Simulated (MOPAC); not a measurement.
# C6H12 (2-ethyl-1-butene): PM6-DH2

Aim: the adiabatic ionisation energy of C6H12 (2-ethyl-1-butene) at PM6-DH2, from 2 runs. 

The results are computed with MOPAC 23.2.5.

6 further runs of the same task are left out: 1 that didn't finish, 5 set aside as unsound or not needed.

**Experimental background.**

From CRC Handbook of Chemistry and Physics, for the gas at 298.15 K: heat of formation -13.4 kcal/mol.

The runs below are set against these values where they give the same quantity.

## 1. Starting point

The species is C6H12 (18 atoms), meant as a singlet with charge 0. SMILES: `C=C(CC)CC`. All atoms were displaced at random from a relaxed shape. The run starts from this shape.

Some bond lengths: C1–C2 1.335 Å, C2–C3 1.504 Å, C3–C4 1.543 Å, C2–C5 1.521 Å, C5–C6 1.523 Å, C1–H7 1.061 Å, C1–H8 1.085 Å, C3–H9 1.089 Å, C3–H10 1.103 Å, C4–H11 1.094 Å, C4–H12 1.100 Å, C4–H13 1.072 Å, C5–H14 1.084 Å, C5–H15 1.075 Å, C6–H16 1.083 Å, C6–H17 1.107 Å. Some angles: C1–C2–C3 121.4°, C1–C2–C5 121.2°, C3–C2–C5 117.4°, C2–C3–C4 110.6°, C2–C5–C6 109.7°, C2–C1–H7 121.5°, C2–C1–H8 121.4°, C2–C3–H9 110.0°, C2–C3–H10 108.2°, C4–C3–H9 109.9°.

## 2. A geometry optimisation at PM6-DH2

run.mop

```
PM6-DH2 GRADIENTS GNORM=0.05 MULLIK EF CYCLES=300 DISP THREADS=1 AUX(PRECISION=6)
optimise of C6H12

C     -0.905001    -1.445400    -0.859024
C     -0.261285    -0.444281    -0.254552
C      0.866556    -0.704384     0.705792
C      2.228650    -0.515228     0.006386
C     -0.639080     1.005987    -0.515184
C     -1.637580     1.472238     0.536292
H     -0.664169    -2.459675    -0.659164
H     -1.695458    -1.257620    -1.578272
H      0.790738    -1.715168     1.103412
H      0.785423     0.018136     1.534724
H      2.320658    -1.234103    -0.813024
H      3.027158    -0.694498     0.741823
H      2.308854     0.478953    -0.386387
H     -1.100080     1.099490    -1.491933
H      0.232559     1.631870    -0.454951
H     -1.891253     2.511135     0.368183
H     -1.213402     1.396068     1.555501
H     -2.548467     0.871343     0.516175
```

On the command line:

```console
$ mopac run.mop
```

run.out:

```text
MOPAC v23.2.5
PM6-DH2 CALCULATION RESULTS
[...]
 *  GNORM      - EXIT WHEN GRADIENT NORM DROPS BELOW 0.050
[...]
           Empirical Formula: C6 H12  =    18 atoms
      MOLECULAR POINT GROUP   :   C2
[...]
 CYCLE:     1 TIME:   0.012 TIME LEFT:  2.00D  GRAD.:    59.404 HEAT: -11.66450
[...]
 CYCLE:    55 TIME:   0.000 TIME LEFT:  2.00D  GRAD.:     0.044 HEAT: -13.93348
[...]
     SCF FIELD WAS ACHIEVED
[...]
                              SUM =        -13.93348 KCAL/MOL = FINAL HEAT OF FORMATION
          TOTAL ENERGY            =       -898.29615 EV
          ELECTRONIC ENERGY       =      -4175.99590 EV
          CORE-CORE REPULSION     =       3277.69975 EV
          COSMO AREA              =        145.75 SQUARE ANGSTROMS
          COSMO VOLUME            =        139.54 CUBIC ANGSTROMS
          GRADIENT NORM           =          0.04371          =       0.01030 PER ATOM
          IONIZATION POTENTIAL    =          9.671600 EV
          HOMO LUMO ENERGIES (EV) =         -9.672  1.444
          NO. OF FILLED LEVELS    =         18
          MOLECULAR WEIGHT        =         84.1608         POINT GROUP:  C2
[...]
                             CARTESIAN COORDINATES
   1    C       -0.897426102    -1.454708979    -0.877317926
   2    C       -0.268759736    -0.447639264    -0.266222415
   3    C        0.863573931    -0.681895999     0.703745636
   4    C        2.221190141    -0.526804293     0.019140326
   5    C       -0.648704726     0.993766450    -0.502855646
   6    C       -1.636784362     1.486378533     0.553999631
   7    H       -0.647570018    -2.492582043    -0.727935207
   8    H       -1.709397346    -1.316494988    -1.572695562
   9    H        0.784877238    -1.693819238     1.151263198
  10    H        0.786069548     0.023310584     1.556293873
  11    H        2.323610423    -1.222365179    -0.822937124
  12    H        3.041262695    -0.727284657     0.717084861
  13    H        2.361540131     0.485746291    -0.376109534
[...]
              NET ATOMIC CHARGES AND DIPOLE CONTRIBUTIONS
  ATOM NO.   TYPE          CHARGE      No. of ELECS.   s-Pop       p-Pop
    1          C          -0.456847        4.4568     1.11787     3.33897
    2          C           0.135928        3.8641     1.10016     2.76392
    3          C          -0.277748        4.2777     1.08376     3.19398
    4          C          -0.442975        4.4430     1.08039     3.36258
    5          C          -0.277708        4.2777     1.08372     3.19399
    6          C          -0.442819        4.4428     1.08039     3.36243
    7          H           0.157684        0.8423     0.84232
    8          H           0.157771        0.8422     0.84223
    9          H           0.141638        0.8584     0.85836
   10          H           0.141186        0.8588     0.85881
   11          H           0.151159        0.8488     0.84884
   12          H           0.143639        0.8564     0.85636
[...]
 DIPOLE           X         Y         Z       TOTAL
 POINT-CHG.     0.386     0.623     0.378     0.825
 HYBRID         0.009     0.017     0.010     0.022
 SUM            0.395     0.640     0.388     0.847
[...]
 * JOB ENDED NORMALLY *
[...]
```

Run time: 0.28 s. Hardware: 1 thread of Arm Neoverse N1, shared host.

Step by step:

```
step  energy from the first frame kept (eV)  largest force (eV/Å)
   0                                 0.0000                1.2430
   3                                -0.0707                0.6464
   6                                -0.0864                0.5545
   9                                -0.0952                0.1992
  12                                -0.0969                0.0810
  15                                -0.0976                0.0598
  18                                -0.0980                0.0183
  21                                -0.0982                0.0082
  24                                -0.0982                0.0077
  27                                -0.0982                0.0052
  30                                -0.0983                0.0040
  33                                -0.0983                0.0036
  36                                -0.0983                0.0034
  39                                -0.0983                0.0033
  42                                -0.0983                0.0078
  45                                -0.0984                0.0046
  48                                -0.0984                0.0014
  51                                -0.0984                0.0015
  54                                -0.0984                0.0007
```

After the run. Some bond lengths: C1–C2 1.335 Å, C2–C3 1.509 Å, C3–C4 1.528 Å, C2–C5 1.509 Å, C5–C6 1.528 Å, C1–H7 1.078 Å, C1–H8 1.078 Å, C3–H9 1.109 Å, C3–H10 1.109 Å, C4–H11 1.097 Å, C4–H12 1.095 Å, C4–H13 1.096 Å, C5–H14 1.109 Å, C5–H15 1.109 Å, C6–H16 1.095 Å, C6–H17 1.096 Å. Some angles: C1–C2–C3 122.0°, C1–C2–C5 122.0°, C3–C2–C5 116.0°, C2–C3–C4 111.3°, C2–C5–C6 111.2°, C2–C1–H7 123.6°, C2–C1–H8 123.6°, C2–C3–H9 110.3°, C2–C3–H10 110.1°, C4–C3–H9 109.7°.

## 3. The doublet cation: a geometry optimisation at PM6-DH2

run.mop

```
pm6-dh2 cycles=300 uhf disp gnorm=0.05 charge=1 aux(precision=9) threads=1
C6H12, PM6-DH2

C     -0.897426 1    -1.454709 1    -0.877318 1
C     -0.268760 1    -0.447639 1    -0.266222 1
C      0.863574 1    -0.681896 1     0.703746 1
C      2.221190 1    -0.526804 1     0.019140 1
C     -0.648705 1     0.993766 1    -0.502856 1
C     -1.636784 1     1.486379 1     0.554000 1
H     -0.647570 1    -2.492582 1    -0.727935 1
H     -1.709397 1    -1.316495 1    -1.572696 1
H      0.784877 1    -1.693819 1     1.151263 1
H      0.786070 1     0.023311 1     1.556294 1
H      2.323610 1    -1.222365 1    -0.822937 1
H      3.041263 1    -0.727285 1     0.717085 1
H      2.361540 1     0.485746 1    -0.376110 1
H     -1.090933 1     1.114295 1    -1.512961 1
H      0.257493 1     1.633152 1    -0.501142 1
H     -1.926839 1     2.526445 1     0.370074 1
H     -1.209717 1     1.433847 1     1.562002 1
H     -2.551657 1     0.881113 1     0.555937 1
```

On the command line:

```console
$ mopac run.mop
```

run.out, shortened:

```text
MOPAC v23.2.5
PM6-DH2 CALCULATION RESULTS
[...]
 *  GNORM      - EXIT WHEN GRADIENT NORM DROPS BELOW 0.050
[...]
           Empirical Formula: C6 H12  =    18 atoms
      MOLECULAR POINT GROUP   :   C2
[...]
 CYCLE:     1 TIME:   0.020 TIME LEFT:  2.00D  GRAD.:   193.724 HEAT:  197.0830
[...]
 CYCLE:   106 TIME:   0.004 TIME LEFT:  2.00D  GRAD.:     0.041 HEAT:  187.8467
[...]
     SCF FIELD WAS ACHIEVED
[...]
                              SUM =        187.84667 KCAL/MOL = FINAL HEAT OF FORMATION
          TOTAL ENERGY            =       -889.54799 EV
          ELECTRONIC ENERGY       =      -4156.25808 EV
          CORE-CORE REPULSION     =       3266.71009 EV
          COSMO AREA              =        146.90 SQUARE ANGSTROMS
          COSMO VOLUME            =        141.22 CUBIC ANGSTROMS
          GRADIENT NORM           =          0.04149          =       0.00978 PER ATOM
          IONIZATION POTENTIAL    =         16.045472 EV
          ALPHA SOMO LUMO (EV)    =        -16.045 -6.350
          BETA  SOMO LUMO (EV)    =        -16.780 -7.470
          NO. OF ALPHA ELECTRONS  =         18
          NO. OF BETA  ELECTRONS  =         17
          MOLECULAR WEIGHT        =         84.1608         POINT GROUP:  C2
[...]
                             CARTESIAN COORDINATES
[...]
              NET ATOMIC CHARGES AND DIPOLE CONTRIBUTIONS
  ATOM NO.   TYPE          CHARGE      No. of ELECS.   s-Pop       p-Pop
    1          C          -0.263598        4.2636     1.18757     3.07603
    2          C           0.507109        3.4929     1.16872     2.32417
    3          C          -0.397213        4.3972     1.10084     3.29637
    4          C          -0.422763        4.4228     1.08360     3.33916
    5          C          -0.397160        4.3972     1.10081     3.29635
    6          C          -0.422858        4.4229     1.08361     3.33925
    7          H           0.226827        0.7732     0.77317
    8          H           0.226799        0.7732     0.77320
    9          H           0.210313        0.7897     0.78969
   10          H           0.216600        0.7834     0.78340
   11          H           0.171118        0.8289     0.82888
   12          H           0.200089        0.7999     0.79991
[...]
                    (S**2)  =    0.755697
[...]
 * JOB ENDED NORMALLY *
[...]
```

Wall time 0.73 s (1 thread of Arm Neoverse N1, shared host).

Step by step:

```
step  energy from the first frame kept (eV)  largest force (eV/Å)
   0                                 0.0000                6.6547
   5                                -0.3225                0.3484
  10                                -0.3301                0.1277
  15                                -0.3319                0.0393
  20                                -0.3426                0.1425
  25                                -0.3867                0.1752
  30                                -0.3970                0.0344
  35                                -0.3985                0.0187
  40                                -0.3989                0.0096
  45                                -0.3991                0.0075
  50                                -0.3991                0.0108
  55                                -0.3993                0.0106
  60                                -0.3997                0.0116
  65                                -0.3998                0.0189
  70                                -0.4002                0.0168
  75                                -0.4004                0.0071
  80                                -0.4004                0.0041
  85                                -0.4004                0.0033
  90                                -0.4003                0.0136
  95                                -0.4002                0.0177
 100                                -0.4005                0.0010
 105                                -0.4005                0.0008
```

After the run. Some bond lengths: C1–C2 1.414 Å, C2–C3 1.478 Å, C3–C4 1.536 Å, C2–C5 1.478 Å, C5–C6 1.536 Å, C1–H7 1.092 Å, C1–H8 1.092 Å, C3–H9 1.119 Å, C3–H10 1.121 Å, C4–H11 1.098 Å, C4–H12 1.107 Å, C4–H13 1.099 Å, C5–H14 1.119 Å, C5–H15 1.120 Å, C6–H16 1.107 Å, C6–H17 1.099 Å. Some angles: C1–C2–C3 119.7°, C1–C2–C5 119.7°, C3–C2–C5 120.5°, C2–C3–C4 108.6°, C2–C5–C6 108.7°, C2–C1–H7 123.0°, C2–C1–H8 123.0°, C2–C3–H9 113.1°, C2–C3–H10 112.1°, C4–C3–H9 109.1°.

## 4. Summary of results

Level: PM6-DH2.

| quantity | value |
| --- | --- |
| run 1, PM6-DH2: total energy at the end | -33.01177 Eh |
| run 1, PM6-DH2: dipole moment | 0.85 D |
| run 1, PM6-DH2: HOMO energy | -9.67 eV |
| run 1, PM6-DH2: LUMO energy | 1.44 eV |
| run 1, PM6-DH2: HOMO–LUMO gap | 11.12 eV |
| run 1, PM6-DH2: dispersion energy | -5.43 kJ/mol |
| run 1, PM6-DH2: heat of formation | -13.9 kcal/mol |
| doublet cation: total energy at the end | -32.69029 Eh |
| doublet cation: HOMO energy (over α and β) | -16.05 eV |
| doublet cation: LUMO energy (over α and β) | -7.47 eV |
| doublet cation: dispersion energy | -5.25 kJ/mol |
| doublet cation: heat of formation | 187.8 kcal/mol |
| doublet cation: ⟨S²⟩ | 0.756 |
| adiabatic ionisation energy (to the doublet cation, no zero-point term) | 8.750 eV |

What this shows: The adiabatic ionisation energy (to the doublet cation, no zero-point term) is 8.75 eV (202 kcal/mol). The optimisation (run 1, PM6-DH2) took 54 steps and changed the energy by -0.098 eV. Mulliken charges (run 1, PM6-DH2) run from -0.57 on C4 to +0.21 on H8. The measured heat of formation at 298 K is -13.4 kcal/mol (CRC Handbook of Chemistry and Physics); the method is off by -0.5 kcal/mol. The optimisation (doublet cation) took 105 steps and changed the energy by -0.401 eV.
